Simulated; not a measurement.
### Question
Ca (fcc (Cu type), Fm-3m) is relaxed with r²SCAN (plane waves, PAW). What lattice parameters of the conventional cell result?

### Answer
a = 5.567 Å.

Measured, for comparison: a (Å) 5.553 [static lattice; 0 K; as given in Gábor I. Csonka, John P. Perdew, Adrienn Ruzsinszky et al., Physical Review B (2009), arXiv:0903.4037] against 5.567. The calculation is for a static lattice.

The cell was relaxed with r²SCAN under the symmetry of its start.

Potentials: the earlier of the program's two PAW sets. The files were generated under PBE; for other functionals the program regenerates the frozen cores, and for LDA and PBEsol the local potential too.
